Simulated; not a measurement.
# BF3: single points with varied inputs, part 2 of 2

Gaussian basis; the settings change from run to run.

## 8. B3LYP5/ANO-RCC-VTZP

Input file in.yaml:

```yaml
crystal:
  periodic: [false, false, false]
  atoms:
    - {symbol: B, position_ang: [0.000022, 0.000010, 0.000017]}
    - {symbol: F, position_ang: [1.325346, -0.028131, 0.013642]}
    - {symbol: F, position_ang: [-0.638224, 1.161827, -0.017670]}
    - {symbol: F, position_ang: [-0.687144, -1.133696, 0.004012]}
basis:
  gaussian: {orbitals: ANO-RCC-VTZP}
hamiltonian: {xc: {name: B3LYP5}}
```

Started as:

```
> dft run in.yaml --threads 2 --pin off --events-out ev --progress --plain --max-ram 4352MiB
```

Standard output, shortened:

```text
Functional definition: B3LYP5
  name "B3LYP5"
  cite "Stephens, Devlin, Chabalowski & Frisch, J. Phys. Chem. 98, 11623 (1994) doi:10.1021/j100096a001"
  cite "Becke, Phys. Rev. A 38, 3098 (1988) doi:10.1103/PhysRevA.38.3098"
  cite "Lee, Yang & Parr, Phys. Rev. B 37, 785 (1988) doi:10.1103/PhysRevB.37.785"
  cite "Vosko, Wilk & Nusair, Can. J. Phys. 58, 1200 (1980) doi:10.1139/p80-159"
[...]
915 factors; their error is unknown
[...]
mean field -8840.31170587 eV, -324.8754630123 hartree, gradient 4.4e-5 eV, S^2 0.000000; 0 other end points of the search recorded, 0 dependent functions left out
reference -8840.31195057 eV, -324.8754720047 hartree; 16, 16 occupied and 104, 104 virtual orbitals, 915 factors
Total energy: -8840.31195057 eV, -324.8754720047 hartree
Relativity: scalar
```

Run time: 2.9 s. Hardware: 2 threads of Intel Xeon Platinum 8259CL at 2.50GHz, shared host.

## 9. BLYP/x2c-TZVPPall

This run has atoms shaken by 0.15 Å, finite nuclei, D3(BJ) with three-body dispersion, the search for lower states set to off.

Input file in.yaml:

```yaml
crystal:
  periodic: [false, false, false]
  atoms:
    - {symbol: B, position_ang: [-0.179781, 0.187681, 0.016310]}
    - {symbol: F, position_ang: [1.402808, 0.230942, -0.259364]}
    - {symbol: F, position_ang: [-0.770335, 1.168929, -0.045475]}
    - {symbol: F, position_ang: [-0.582928, -1.088623, 0.146116]}
basis:
  gaussian: {orbitals: x2c-TZVPPall, nuclear_model: gaussian}
hamiltonian: {xc: {name: BLYP}, dispersion: d3bjatm}
scf: {lower_state_search: off}
```

Launched as before.

Standard output, shortened:

```text
Functional definition: BLYP
  name "BLYP"
  cite "Becke, Phys. Rev. A 38, 3098 (1988) doi:10.1103/PhysRevA.38.3098"
  cite "Lee, Yang & Parr, Phys. Rev. B 37, 785 (1988) doi:10.1103/PhysRevB.37.785"
[...]
638 factors; their error is unknown
[...]
mean field -8840.69768743 eV, -324.8896475730 hartree, gradient 3.4e-6 eV, S^2 0.000000; 0 other end points of the search recorded, 0 dependent functions left out
reference -8840.69794737 eV, -324.8896571254 hartree; 16, 16 occupied and 108, 108 virtual orbitals, 638 factors
Total energy: -8840.76554676 eV, -324.8921413575 hartree
Relativity: scalar
Checks for a lower state left out: stability, starts, cluster_reference, orbital_swaps, neighbouring_geometries, increment
```

Run time: 1.1 s. Hardware: 2 threads of Intel Xeon Platinum 8259CL at 2.50GHz, shared host.

## 10. B2GP-PLYP/def2-SVPD

Set apart from the defaults: coordinates scaled by 0.92.

Input file in.yaml:

```yaml
crystal:
  periodic: [false, false, false]
  atoms:
    - {symbol: B, position_ang: [0.000020, 0.000010, 0.000015]}
    - {symbol: F, position_ang: [1.219319, -0.025881, 0.012550]}
    - {symbol: F, position_ang: [-0.587166, 1.068881, -0.016256]}
    - {symbol: F, position_ang: [-0.632172, -1.043000, 0.003691]}
basis:
  gaussian: {orbitals: def2-SVPD}
hamiltonian: {xc: {name: B2GP-PLYP}}
output: {forces: true}
```

The command is unchanged.

Standard output, shortened:

```text
Functional definition: B2GP-PLYP
  name "B2GP-PLYP"
  cite "Karton, Tarnopolsky, Lamère, Schatz & Martin, J. Phys. Chem. A 112, 12868 (2008) doi:10.1021/jp801805p"
  cite "Becke, Phys. Rev. A 38, 3098 (1988) doi:10.1103/PhysRevA.38.3098"
  cite "Lee, Yang & Parr, Phys. Rev. B 37, 785 (1988) doi:10.1103/PhysRevB.37.785"
[...]
862 factors; integrals over basis functions are off by at most 3.9e-4 eV
[...]
mean field -8809.22584658 eV, -323.7330787539 hartree, gradient 2.0e-6 eV, S^2 0.000000; 0 other end points of the search recorded, 0 dependent functions left out
4 core orbitals not correlated: weight in the atoms' cores, before any rotation towards them, 1.000 or more for the frozen orbitals, at most 0.000 for the correlated occupied ones
reference -8809.22595509 eV, -323.7330827417 hartree; 12, 12 occupied and 73, 73 virtual orbitals, 862 factors
second order -19.79564325 eV of doubles, -0.00000000 eV of singles
[...]
Total energy: -8816.35238666 eV, -323.9949742714 hartree
Atom 0 at     0.000020     0.000010     0.000015 Å, force    -0.000980    -0.000378    -0.000125 eV/Å
Atom 1 at     1.219319    -0.025881     0.012550 Å, force     7.071950    -0.149928     0.072855 eV/Å
Atom 2 at    -0.587166     1.068881    -0.016256 Å, force    -3.404930     6.199480    -0.094210 eV/Å
Atom 3 at    -0.632172    -1.043000     0.003691 Å, force    -3.666040    -6.049174     0.021479 eV/Å
Dipole moment:     0.000039     0.000015     0.000020 e Å
```

Wall time 5 s (2 threads of Intel Xeon Platinum 8259CL at 2.50GHz, shared host).

Largest force 7.074 eV/Å, dipole 0.00 D.

## 11. BHLYP/def2-SVP

This run has charge +1, multiplicity 2.

Input file in.yaml:

```yaml
crystal:
  periodic: [false, false, false]
  atoms:
    - {symbol: B, position_ang: [0.000022, 0.000010, 0.000017]}
    - {symbol: F, position_ang: [1.325346, -0.028131, 0.013642]}
    - {symbol: F, position_ang: [-0.638224, 1.161827, -0.017670]}
    - {symbol: F, position_ang: [-0.687144, -1.133696, 0.004012]}
basis:
  gaussian: {orbitals: def2-SVP}
total_charge: 1
magnetization: {spin_polarized: true, initial_magnetization: 1}
hamiltonian: {xc: {name: BHLYP}}
```

Same command.

Standard output:

```text
Functional definition: BHLYP
  name "BHLYP"
  cite "Becke, J. Chem. Phys. 98, 1372 (1993) doi:10.1063/1.464304"
  cite "Becke, Phys. Rev. A 38, 3098 (1988) doi:10.1103/PhysRevA.38.3098"
  cite "Lee, Yang & Parr, Phys. Rev. B 37, 785 (1988) doi:10.1103/PhysRevB.37.785"
  parameter a = 0.5
  exchange = (1 - a)*b88_x + a*exact_x
  correlation = lyp_c
525 factors; integrals over basis functions are off by at most 7.3e-4 eV
mean field evaluation 1: about -8801.9910 eV, gradient 3.5e1 eV
mean field evaluation 2: about -8802.3146 eV, gradient 3.5e1 eV
mean field evaluation 4: about -8805.7308 eV, gradient 4.7e-1 eV
mean field evaluation 8: about -8805.7880 eV, gradient 1.1e-2 eV
mean field evaluation 16: about -8805.7880 eV, gradient 3.9e-4 eV
mean field evaluation 32: about -8805.1772 eV, gradient 6.9e0 eV
mean field -8805.78800265 eV, -323.6067403200 hartree, gradient 1.0e-5 eV, S^2 0.762929; 6 other end points of the search recorded, 0 dependent functions left out
reference -8805.78810109 eV, -323.6067439374 hartree; 16, 15 occupied and 40, 41 virtual orbitals, 525 factors
Total energy: -8805.78810109 eV, -323.6067439374 hartree
```

Wall time 3.9 s (2 threads of Intel Xeon Platinum 8259CL at 2.50GHz, shared host).

⟨S²⟩ 0.763.

## 12. PBE/def2-mTZVP

Options: density fitting with def2-universal-jkfit, D3(BJ) with three-body dispersion, high accuracy, the search for lower states set to full.

Edit in.yaml of step 11 so:

```diff
@@ -8,5 +8,5 @@
 basis:
-  gaussian: {orbitals: def2-SVP}
-total_charge: 1
-magnetization: {spin_polarized: true, initial_magnetization: 1}
-hamiltonian: {xc: {name: BHLYP}}
+  gaussian: {orbitals: def2-mTZVP, fitting: {mean_field: def2-universal-jkfit}}
+hamiltonian: {xc: {name: PBE}, dispersion: d3bjatm}
+accuracy: high
+scf: {lower_state_search: full}
```

Same command.

Standard output:

```text
Functional definition: PBE
  name "PBE"
  cite "Perdew, Burke & Ernzerhof, Phys. Rev. Lett. 77, 3865 (1996) doi:10.1103/PhysRevLett.77.3865"
  parent pbe
  parameter kappa = 0.804
  parameter beta = 0.06672455060314922
  exchange = pbe_x(kappa = kappa, mu = beta*pi^2/3)
  correlation = pbe_c(beta = beta)
306 factors; integrals over basis functions are off by at most 1.6e0 eV
mean field evaluation 1: about -8823.6689 eV, gradient 5.0e1 eV
mean field evaluation 2: about -8823.6689 eV, gradient 5.0e1 eV
mean field evaluation 4: about -8826.7122 eV, gradient 4.6e0 eV
mean field evaluation 8: about -8826.7540 eV, gradient 1.6e-2 eV
mean field evaluation 16: about -8826.7540 eV, gradient 1.8e-8 eV
mean field -8826.75403612 eV, -324.3772278386 hartree, gradient 1.8e-8 eV, S^2 0.000000; 0 other end points of the search recorded, 0 dependent functions left out
reference -8826.75403978 eV, -324.3772279730 hartree; 16, 16 occupied and 60, 60 virtual orbitals, 306 factors
Total energy: -8826.78564110 eV, -324.3783893002 hartree
```

It took 1.8 s on 2 threads of Intel Xeon Platinum 8259CL at 2.50GHz, shared host.

## 13. B3LYP/6-31G

Set apart from the defaults: density fitting with cc-pVTZ-jkfit, D4 dispersion.

Edit in.yaml of step 12 so:

```diff
@@ -8,5 +8,5 @@
 basis:
-  gaussian: {orbitals: def2-mTZVP, fitting: {mean_field: def2-universal-jkfit}}
-hamiltonian: {xc: {name: PBE}, dispersion: d3bjatm}
-accuracy: high
-scf: {lower_state_search: full}
+  gaussian: {orbitals: 6-31G, fitting: {mean_field: cc-pVTZ-jkfit}}
+hamiltonian: {xc: {name: B3LYP}, dispersion: d4}
+scf: {omitted_lower_state_checks: [starts]}
+output: {forces: true}
```

Launched as before.

Standard output, shortened:

```text
Functional definition: B3LYP
  name "B3LYP"
  cite "Stephens, Devlin, Chabalowski & Frisch, J. Phys. Chem. 98, 11623 (1994) doi:10.1021/j100096a001"
  cite "Becke, Phys. Rev. A 38, 3098 (1988) doi:10.1103/PhysRevA.38.3098"
  cite "Lee, Yang & Parr, Phys. Rev. B 37, 785 (1988) doi:10.1103/PhysRevB.37.785"
  cite "Vosko, Wilk & Nusair, Can. J. Phys. 58, 1200 (1980) doi:10.1139/p80-159"
[...]
316 factors; integrals over basis functions are off by at most 4.4e-3 eV
[...]
mean field -8829.29546863 eV, -324.4706237608 hartree, gradient 2.0e-5 eV, S^2 0.000000; 0 other end points of the search recorded, 0 dependent functions left out
[...]
reference -8829.29559462 eV, -324.4706283907 hartree; 16, 16 occupied and 20, 20 virtual orbitals, 316 factors
Total energy: -8829.36100753 eV, -324.4730322708 hartree
Atom 0 at     0.000022     0.000010     0.000017 Å, force    -0.000870    -0.000273    -0.000271 eV/Å
Atom 1 at     1.325346    -0.028131     0.013642 Å, force     1.178872    -0.024880     0.012226 eV/Å
Atom 2 at    -0.638224     1.161827    -0.017670 Å, force    -0.567208     1.033409    -0.015619 eV/Å
Atom 3 at    -0.687144    -1.133696     0.004012 Å, force    -0.610795    -1.008256     0.003664 eV/Å
Dipole moment:     0.000044     0.000015     0.000023 e Å
Checks for a lower state left out: starts
```

Wall time 0.65 s (2 threads of Intel Xeon Platinum 8259CL at 2.50GHz, shared host).

Largest force 1.179 eV/Å, dipole 0.00 D.

## 14. All runs side by side

```tsv
level	charge	multiplicity	geometry	functions	energy (eV)	time
PBE0/def2-mTZVPP	0	1	shaken	91	-8826.839	1.6 s
wB97M-V/6-31G*	0	1	shaken	60	-8829.056	3 s
wB97X-V/def2-TZVP	-1	2	relaxed	124	-8830.601	25 s
B3LYP5/ANO-RCC-VTZP	1	2	relaxed, point charge	120	-8820.233	8 s
wPBEh/aug-cc-pVDZ	0	1	relaxed	92	-8824.789	1.4 s
wB97X/ANO-RCC-VTZP	0	1	shaken	120	-8841.135	10 s
B3LYP5/ANO-RCC-VTZP	0	1	relaxed	120	-8840.312	2.9 s
BLYP/x2c-TZVPPall	0	1	shaken	124	-8840.766	1.1 s
B2GP-PLYP/def2-SVPD	0	1	scaled	89	-8816.352	5 s
BHLYP/def2-SVP	1	2	relaxed	56	-8805.788	3.9 s
PBE/def2-mTZVP	0	1	relaxed	76	-8826.786	1.8 s
B3LYP/6-31G	0	1	relaxed	36	-8829.361	0.65 s
```

## 15. Results

What follows sums up all 2 parts.

```
                                         quantity                    value
                                             runs                       12
                                         quickest      B3LYP/6-31G, 0.65 s
                                          slowest  wB97X-V/def2-TZVP, 25 s
spread of total energies, same state and geometry                  15.5 eV
```

What this shows: wB97X-V/def2-TZVP took 38 times as long as B3LYP/6-31G. The jobs differ in tasks and options as well as level. Total energies at one charge and spin differ by 16 eV between levels, so only differences within one level mean anything. At the PBE-D4/def2-TZVP geometry and in the same state, runs without warnings or point charges leave forces up to 1.18 eV/Å (B3LYP/6-31G), against 7.1 eV/Å where the atoms were moved.
